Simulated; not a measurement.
# CH₂Al (quartet): inputs that go wrong at distance Al1–C2 = 1.702 Å

2 inputs are run for CH₂Al (quartet) as typed; the log has to tell whether the result can be used and what must change.

The runs use an electronic-structure code, Gaussian basis; the settings change from run to run.

18 further runs of the same task are left out: 15 that didn't finish, 3 set aside as unsound or not needed.

## (1) The system

The geometry derives from a PBE0/def2-TZVP stationary point (not a proven minimum). One bond is set to the value named and the two fragments are kept rigid.

4 atoms, charge 0, spin multiplicity 4.

Atoms are counted from 1 here; the program's logs count them from 0.

Bond lengths: Al1–C2 1.702 Å, Al1–H3 1.580 Å, Al1–H4 1.580 Å. Angles: C2–Al1–H3 117.7°, C2–Al1–H4 117.7°, H3–Al1–H4 124.6°.

## (2) Try 1

Contents of in.yaml:

```yaml
crystal:
  periodic: [false, false, false]
  atoms:
    - {symbol: Al, position_ang: [0.000000, 0.000000, 0.462362]}
    - {symbol: C, position_ang: [0.000000, 0.000000, -1.239638]}
    - {symbol: H, position_ang: [0.000000, 1.398998, 1.197336]}
    - {symbol: H, position_ang: [0.000000, -1.398998, 1.197336]}
basis:
  gaussian: {orbitals: def2-TZVPP}
magnetization: {spin_polarized: false, initial_magnetization: 3}
correlation: {method: ccsdtq, electrons: all}
```

On the command line:

```bash
dft run in.yaml --threads 1 --pin off --events-out ev --progress --plain --max-ram 2393MiB
```

The log of the run:

```text
Functional definition: HF
  name "HF"
  cite "Fock, Z. Phys. 61, 126 (1930) doi:10.1007/BF01340294"
  parent pbe
  exchange = exact_x
  correlation = 0
1248 factors; integrals over basis functions are off by at most 1.9e-7 eV
mean field evaluation 1: about -7639.2368 eV, gradient 1.2e1 eV
mean field evaluation 2: about -7639.2400 eV, gradient 1.2e1 eV
mean field evaluation 4: about -7641.1061 eV, gradient 2.1e0 eV
mean field evaluation 8: about -7641.1730 eV, gradient 1.3e-1 eV
mean field evaluation 16: about -7640.9011 eV, gradient 4.6e0 eV
mean field evaluation 32: about -7634.7695 eV, gradient 6.2e-3 eV
mean field -7641.17326011 eV, -280.8079379358 hartree, gradient 1.5e-6 eV, S^2 3.750000; 0 other end points of the search recorded, 0 dependent functions left out
reference -7641.17326011 eV, -280.8079379358 hartree; 12, 9 occupied and 89, 92 virtual orbitals, 1248 factors
Error: with its amplitudes the run needs 1493.57 GiB of memory by its plan, which may be too low or too high, and 2.33 GiB are given
refused for memory
```

Run time: 6.5 s. Hardware: 1 thread of Arm Neoverse N1, shared host.

**Diagnosis.** The run was refused for memory. The method is too large for the memory allowed. Fix: freeze cores, shrink the basis or take a lower level.

## (3) Try 2

Contents of in.yaml:

```yaml
crystal:
  periodic: [false, false, false]
  atoms:
    - {symbol: Al, position_ang: [0.000000, 0.000000, 0.462362]}
    - {symbol: C, position_ang: [0.000000, 0.000000, -1.239638]}
    - {symbol: H, position_ang: [0.000000, 1.398998, 1.197336]}
    - {symbol: H, position_ang: [0.000000, -1.398998, 1.197336]}
basis:
  gaussian: {orbitals: STO-3G}
magnetization: {spin_polarized: false, initial_magnetization: 3}
correlation: {method: sc_nevpt2, electrons: outside_noble_gas, active_space: {window: {electrons: 9, orbitals: 2}}}
```

Launched as before.

The log of the run:

```text
Functional definition: HF
  name "HF"
  cite "Fock, Z. Phys. 61, 126 (1930) doi:10.1007/BF01340294"
  parent pbe
  exchange = exact_x
  correlation = 0
182 factors; integrals over basis functions are off by at most 3.1e-5 eV
mean field evaluation 1: about -7546.7660 eV, gradient 1.2e1 eV
mean field evaluation 2: about -7546.7720 eV, gradient 1.2e1 eV
mean field evaluation 4: about -7548.6701 eV, gradient 1.8e0 eV
mean field evaluation 8: about -7548.7262 eV, gradient 8.1e-3 eV
mean field -7548.72622273 eV, -277.4105719748 hartree, gradient 8.1e-6 eV, S^2 3.750000; 0 other end points of the search recorded, 0 dependent functions left out
reference -7548.72622273 eV, -277.4105719748 hartree; 12, 9 occupied and 4, 7 virtual orbitals, 182 factors
Error: 9 electrons in 2 orbitals form no window around the highest filled level of the reference
```

It took 0.12 s on 1 thread of Arm Neoverse N1, shared host.

**Diagnosis.** The run stopped with an error. The active window can't be built from these electrons and orbitals. To mend it, choose counts that fit the spin, the electrons and the basis.

## (4) How the runs ended

```
try                      level                ended                                                               cause    time
  1  CCSDTQ on ROHF/def2-TZVPP        out of memory                      the method is too large for the memory allowed   6.5 s
  2         NEVPT2(9,2)/STO-3G  stopped by an error  the active window can't be built from these electrons and orbitals  0.12 s
```

1 out of memory, 1 stopped by an error.
